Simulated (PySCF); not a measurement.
# CHFO (formyl fluoride): BHLYP/def2-TZVPP

What is the vertical singlet–triplet gap of CHFO (formyl fluoride) at BHLYP/def2-TZVPP? 

The results are computed with PySCF 2.14.0.

2 further runs of the same task are left out: 2 set aside as unsound or not needed.

**1. The system as given**

CHFO: 4 atoms, total charge 0, spin state singlet. As SMILES, `O=CF`. The coordinates come from a GFN2-xTB relaxation.

Bond lengths: O1–C2 1.171 Å, C2–F3 1.341 Å, C2–H4 1.098 Å. Angles: O1–C2–F3 122.3°, O1–C2–H4 129.0°, F3–C2–H4 108.7°.

**2. A single-point energy at BHLYP/def2-TZVPP**

Contents of start.xyz:

```xyz
4

O     -0.889680     0.196020     0.829980
C     -0.049740     0.073340     0.022930
F      0.584370    -1.090860    -0.181350
H      0.355050     0.821510    -0.671560
```

Contents of run.py:

```python
# formyl fluoride
from pyscf import gto, dft

system = gto.M(
    atom='start.xyz',
    basis='def2-tzvpp',
    charge=0,
    max_memory=1860,
    verbose=4,
    spin=0,
)

mf = dft.RKS(system)
mf.xc = 'bhandhlyp'
mf.conv_tol = 1e-10
mf.grids.level = 5
mf.kernel()
if not mf.converged:
    mf = mf.newton().run(mf.mo_coeff, mf.mo_occ)

e_tot = mf.e_tot
print(f'total energy: {e_tot:.8f} hartree')
```

On the command line:

```bash
$ OMP_NUM_THREADS=1 python run.py
```

What it wrote:

```text
PySCF version 2.14.0

[INPUT] num. atoms = 4
[INPUT] num. electrons = 24
[INPUT] charge = 0
[INPUT] spin (= nelec alpha-beta = 2S) = 0
[INPUT] symmetry False subgroup None
[INPUT] Mole.unit = angstrom
[INPUT] Symbol           X                Y                Z      unit          X                Y                Z       unit  Magmom
[INPUT]  1 O     -0.889680000000   0.196020000000   0.829980000000 AA   -1.681251538503   0.370424114937   1.568434888867 Bohr   0.0
[INPUT]  2 C     -0.049740000000   0.073340000000   0.022930000000 AA   -0.093994977436   0.138592513976   0.043331420036 Bohr   0.0
[INPUT]  3 F      0.584370000000  -1.090860000000  -0.181350000000 AA    1.104299255412  -2.061426640243  -0.342701832690 Bohr   0.0
[INPUT]  4 H      0.355050000000   0.821510000000  -0.671560000000 AA    0.670947260527   1.552428908591  -1.269064476213 Bohr   0.0

nuclear repulsion = 67.6421796964721
number of shells = 39
number of NR pGTOs = 154
number of NR cGTOs = 107
basis = def2-tzvpp
ecp = {}

******** <class 'pyscf.dft.rks.RKS'> ********
method = RKS
initial guess = minao
damping factor = 0
level_shift factor = 0
DIIS = <class 'pyscf.scf.diis.CDIIS'>
diis_start_cycle = 1
diis_space = 8
diis_damp = 0
SCF conv_tol = 1e-10
SCF conv_tol_grad = None
SCF max_cycles = 50
direct_scf = True
direct_scf_tol = 1e-13
XC library pyscf.dft.libxc version 7.0.0
    S. Lehtola, C. Steigemann, M. J.T. Oliveira, and M. A.L. Marques.,  SoftwareX 7, 1–5 (2018)
XC functionals = bhandhlyp
    Defined through Gaussian implementation.
radial grids:
    Treutler-Ahlrichs [JCP 102, 346 (1995); DOI:10.1063/1.469408] (M4) radial grids

becke partition: Becke, JCP 88, 2547 (1988); DOI:10.1063/1.454033
pruning grids: <function nwchem_prune>
grids dens level: 5
symmetrized grids: False
atomic radii adjust function: <function treutler_atomic_radii_adjust>
small_rho_cutoff = 0
Set gradient conv threshold to 1e-05
Initial guess from minao.
tot grids = 153376
init E= -214.139027597988
  HOMO = -0.415709759576497  LUMO = -0.0423869762503841  gap/eV = 10.15863
cycle= 1 E= -213.629252370191  delta_E= 0.51  |g|= 0.854  |ddm|= 1.57
  HOMO = -0.305795023712097  LUMO = -0.000534414056026833  gap/eV = 8.30656
cycle= 2 E= -213.490191917429  delta_E= 0.139  |g|= 1.27  |ddm|= 0.931
  HOMO = -0.421632818555214  LUMO = 3.26435668078773e-05  gap/eV = 11.47410
cycle= 3 E= -213.763109573595  delta_E= -0.273  |g|= 0.119  |ddm|= 0.567
  HOMO = -0.409729318566178  LUMO = 0.0106429353903792  gap/eV = 11.43891
cycle= 4 E= -213.764987462052  delta_E= -0.00188  |g|= 0.0558  |ddm|= 0.0716
  HOMO = -0.412783478749237  LUMO = 0.0132024614954283  gap/eV = 11.59167
cycle= 5 E= -213.765470717885  delta_E= -0.000483  |g|= 0.0061  |ddm|= 0.0248
  HOMO = -0.414303144018348  LUMO = 0.0127449850013441  gap/eV = 11.62057
cycle= 6 E= -213.765483189911  delta_E= -1.25e-05  |g|= 0.00207  |ddm|= 0.00627
  HOMO = -0.414225386204116  LUMO = 0.0130728927168526  gap/eV = 11.62738
cycle= 7 E= -213.765484945152  delta_E= -1.76e-06  |g|= 0.000629  |ddm|= 0.0024
  HOMO = -0.414412017925244  LUMO = 0.0129443513328162  gap/eV = 11.62896
cycle= 8 E= -213.765485094909  delta_E= -1.5e-07  |g|= 0.000131  |ddm|= 0.000768
  HOMO = -0.414413890559384  LUMO = 0.0129680924365694  gap/eV = 11.62966
cycle= 9 E= -213.765485100082  delta_E= -5.17e-09  |g|= 2.21e-05  |ddm|= 0.000137
  HOMO = -0.41441714821298  LUMO = 0.012967611047106  gap/eV = 11.62973
cycle= 10 E= -213.765485100181  delta_E= -9.96e-11  |g|= 2.6e-06  |ddm|= 1.75e-05
  HOMO = -0.414417452921622  LUMO = 0.0129675243942913  gap/eV = 11.62974
Extra cycle  E= -213.765485100183  delta_E= -1.31e-12  |g|= 1.69e-06  |ddm|= 3.06e-06
converged SCF energy = -213.765485100183
total energy: -213.76548510 hartree
```

It took 13 s on 1 thread of Arm Neoverse V1, shared host; peak memory 0.54 GiB.

**3. The triplet**

Contents of run.py:

```python
from pyscf import gto, dft

mol = gto.M(
    atom='''
O     -1.681252     0.370424     1.568435
C     -0.093995     0.138593     0.043331
F      1.104299    -2.061427    -0.342702
H      0.670947     1.552429    -1.269064
''',
    basis='def2-tzvpp',
    spin=2,
    unit='bohr',
    verbose=4,
    max_memory=1860,
)

mf = dft.UKS(mol)
mf.xc = 'bhandhlyp'
mf.grids.level = 5
mf.conv_tol = 1e-10
mf.kernel()
if not mf.converged:
    mf = mf.newton().run(mf.mo_coeff, mf.mo_occ)

e_tot = mf.e_tot
print('E(%s) = %.9f' % ('BHLYP', e_tot))
```

On the command line:

```bash
$ OMP_NUM_THREADS=1 python run.py
```

What it wrote:

```text
PySCF version 2.14.0

[INPUT] num. atoms = 4
[INPUT] num. electrons = 24
[INPUT] charge = 0
[INPUT] spin (= nelec alpha-beta = 2S) = 2
[INPUT] symmetry False subgroup None
[INPUT] Mole.unit = bohr
[INPUT] Symbol           X                Y                Z      unit          X                Y                Z       unit  Magmom
[INPUT]  1 O     -0.889680244214   0.196019939178   0.829980058809 AA   -1.681252000000   0.370424000000   1.568435000000 Bohr   0.0
[INPUT]  2 C     -0.049740011940   0.073340257193   0.022929777726 AA   -0.093995000000   0.138593000000   0.043331000000 Bohr   0.0
[INPUT]  3 F      0.584369864842  -1.090860190375  -0.181350088537 AA    1.104299000000  -2.061427000000  -0.342702000000 Bohr   0.0
[INPUT]  4 H      0.355049862135   0.821510048371  -0.671559747999 AA    0.670947000000   1.552429000000  -1.269064000000 Bohr   0.0

nuclear repulsion = 67.6421681777879
number of shells = 39
number of NR pGTOs = 154
number of NR cGTOs = 107
basis = def2-tzvpp
ecp = {}

[... 34 lines left out ...]
WARN: HOMO -0.0423870998706057 >= LUMO -0.415709851899791
[... 9 lines left out ...]
WARN: HOMO -0.20565227789255 >= LUMO -0.206642075391624
[... 50 lines left out ...]
converged SCF energy = -213.574885212104  <S^2> = 2.0098654  2S+1 = 3.0065697
E(BHLYP) = -213.574885212
```

It took 29 s on 1 thread of Arm Neoverse V1, shared host; peak memory 0.55 GiB.

**4. Results**

Level: BHLYP/def2-TZVPP.

| quantity | value |
| --- | --- |
| singlet: total energy | -213.76549 Eh |
| singlet: dipole moment | 2.26 D |
| singlet: HOMO energy | -11.28 eV |
| singlet: LUMO energy | 0.35 eV |
| singlet: HOMO–LUMO gap | 11.63 eV |
| triplet: total energy | -213.57489 Eh |
| triplet: dipole moment | 1.26 D |
| triplet: HOMO energy (highest over α and β) | -5.58 eV |
| triplet: LUMO energy (lowest over α and β) | -4.51 eV |
| triplet: ⟨S²⟩ | 2.010 |
| vertical energy of the triplet above the singlet | 5.186 eV |

In words: At this shape the triplet lies 5.19 eV (500 kJ/mol) above the singlet. Mulliken charges (singlet) run from -0.25 on O1 to +0.34 on C2.
